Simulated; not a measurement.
**CHAl (singlet): trial inputs and their diagnosis at distance C2–H3 = 0.864 Å**

3 inputs are run for CHAl (singlet) as typed; the log has to tell whether the result can be used and what must change.

Computed with an electronic-structure code, Gaussian basis. Level: the settings change from run to run.

11 further runs of the same task are left out: 10 that didn't finish, 1 set aside as unsound or not needed.

### Step 1. The geometry

The geometry derives from a PBE0/def2-TZVP stationary point (not a proven minimum). One bond is set to the value named and the two fragments are kept rigid.

3 atoms, charge 0, spin multiplicity 1.

Atoms are counted from 1 here; the program's logs count them from 0.

Bond lengths: Al1–C2 1.850 Å, C2–H3 0.864 Å. Angles: Al1–C2–H3 134.6°.

### Step 2. Attempt 1

Contents of in.yaml:

```yaml
crystal:
  periodic: [false, false, false]
  atoms:
    - {symbol: Al, position_ang: [0.000000, 0.037476, 0.616606]}
    - {symbol: C, position_ang: [0.000000, -0.121114, -1.227071]}
    - {symbol: H, position_ang: [0.000000, 0.440024, -1.884049]}
basis:
  gaussian: {orbitals: 6-31G}
hamiltonian: {pseudopotentials: {relativity: none}}
correlation: {method: sc_nevpt2, electrons: outside_noble_gas, active_space: {window: {electrons: 2, orbitals: 2}, states: [{multiplicity: 1, weights: [1, 1, 1, 1]}, {multiplicity: 3, weights: [1]}], root: 1}}
scf: {lower_state_search: light}
output: {forces: true}
```

Started as:

```sh
dft run in.yaml --threads 1 --pin off --events-out ev --progress --plain --max-ram 2393MiB
```

Log:

```text
Functional definition: HF
  name "HF"
  cite "Fock, Z. Phys. 61, 126 (1930) doi:10.1007/BF01340294"
  parent pbe
  exchange = exact_x
  correlation = 0
502 factors; integrals over basis functions are off by at most 2.5e-7 eV
mean field evaluation 1: about -7615.5268 eV, gradient 3.4e1 eV
mean field evaluation 2: about -7615.5283 eV, gradient 3.4e1 eV
mean field evaluation 4: about -7620.9372 eV, gradient 4.7e0 eV
mean field evaluation 8: about -7621.5056 eV, gradient 1.2e-1 eV
mean field evaluation 16: about -7621.5126 eV, gradient 2.9e-1 eV
mean field evaluation 32: about -7621.5554 eV, gradient 5.9e-3 eV
mean field evaluation 64: about -7621.5053 eV, gradient 1.1e-6 eV
mean field evaluation 96: about -7621.5548 eV, gradient 3.2e-2 eV
mean field evaluation 128: about -7621.5053 eV, gradient 4.3e-3 eV
mean field evaluation 160: about -7621.4108 eV, gradient 1.5e0 eV
mean field -7621.55539722 eV, -280.0869947722 hartree, gradient 2.1e-10 eV, S^2 0.000000; 10 other end points of the search recorded, 0 dependent functions left out; unrestricted orbitals would lower it
reference -7621.55539722 eV, -280.0869947722 hartree; 10, 10 occupied and 14, 14 virtual orbitals, 502 factors
Error: 4 states are sought, and the space of determinants holds 3 states of this symmetry and spin
```

Wall time 0.75 s (1 thread of Intel Xeon Platinum 8259CL at 2.50GHz, shared host).

**Diagnosis.** The run stopped with an error. It says: «4 states are sought, and the space of determinants holds 3 states of this symmetry and spin». Cure: ask for fewer states or enlarge the space.

### Step 3. Attempt 2

Contents of in.yaml:

```yaml
crystal:
  periodic: [false, false, false]
  atoms:
    - {symbol: Al, position_ang: [0.000000, 0.037476, 0.616606]}
    - {symbol: C, position_ang: [0.000000, -0.121114, -1.227071]}
    - {symbol: H, position_ang: [0.000000, 0.440024, -1.884049]}
basis:
  gaussian: {orbitals: def2-SVPD, fitting: {mean_field: def2-universal-jkfit}}
correlation: {method: sc_nevpt2, electrons: all, active_space: {window: {electrons: 2, orbitals: 2}}}
scf: {lower_state_search: full}
magnetization: {spin_polarized: true, initial_magnetization: 0}
```

Launched as before.

Log:

```text
Error: invalid value for `correlation.active_space`: it starts from restricted Hartree–Fock orbitals; set hamiltonian.xc: hf without magnetization.spin_polarized
```

Wall time 0.03 s (1 thread of Intel Xeon Platinum 8259CL at 2.50GHz, shared host).

**Diagnosis.** The run was refused. An active space is asked on unrestricted orbitals. To mend it, drop spin_polarized: true.

### Step 4. Attempt 3

Contents of in.yaml:

```yaml
crystal:
  periodic: [false, false, false]
  atoms:
    - {symbol: Al, position_ang: [0.000000, 0.037476, 0.616606]}
    - {symbol: C, position_ang: [0.000000, -0.121114, -1.227071]}
    - {symbol: H, position_ang: [0.000000, 0.440024, -1.884049]}
basis:
  gaussian: {orbitals: 6-31G}
correlation: {active_space: {window: {electrons: 2, orbitals: 2}}}
accuracy: high
magnetization: {spin_polarized: true, initial_magnetization: 0}
```

The command is unchanged.

Log:

```text
Error: invalid value for `correlation.active_space`: it starts from restricted Hartree–Fock orbitals; set hamiltonian.xc: hf without magnetization.spin_polarized
```

It took 0.03 s on 1 thread of Intel Xeon Platinum 8259CL at 2.50GHz, shared host.

**Diagnosis.** The run was refused. An active space is asked on unrestricted orbitals. Fix: drop spin_polarized: true.

### Step 5. Summary

| attempt | level | ended | cause | time |
| --- | --- | --- | --- | --- |
| 1 | NEVPT2(2,2)/6-31G | stopped by an error | 4 states are sought, and the space of determinants holds 3 states of this symmetry and spin | 0.75 s |
| 2 | NEVPT2(2,2)/def2-SVPD | refused | an active space is asked on unrestricted orbitals | 0.03 s |
| 3 | CASSCF(2,2)/6-31G | refused | an active space is asked on unrestricted orbitals | 0.03 s |

1 stopped by an error, 2 refused.
